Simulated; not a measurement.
# Work function of Os(0001) slab by several functionals

All runs by the program (plane waves, PAW, no spin-orbit coupling): 8 layers on the in-plane lattice of PBE, ions relaxed at each level.

| level | work function (eV) | rough cost against PBE (one kind of shared host) |
|---|---|---|
| LDA | 5.57 | within a factor of 2 |
| PBE | (withheld) | 1 |
| PBEsol | 5.38 | within a factor of 2 |
| r2SCAN | (withheld) | within a factor of 2 |

Task: Complete the blanks.

Result: 
- PBE, work function (eV): 5.29
- r2SCAN, work function (eV): 5.31

Task: How do the levels compare with a value measured on a polycrystalline sample, and can that value rank them?

Result: Measured (a polycrystalline sample, not this face): 4.84 eV (measured; Richard Tran, Xiang-Guo Li, Joseph H. Montoya et al., Surface Science (2019), arXiv:1902.07811). Differences from it: LDA +0.73, PBE +0.45, PBEsol +0.54, r2SCAN +0.47 eV. It can't rank them: a polycrystalline sample averages over faces, and a close-packed face such as (0001) usually has a higher work function than more open ones, so part of each difference may come from the face and not from the functional. PBE and r2SCAN also lie too close together to be told apart.

The program is a first-principles code.
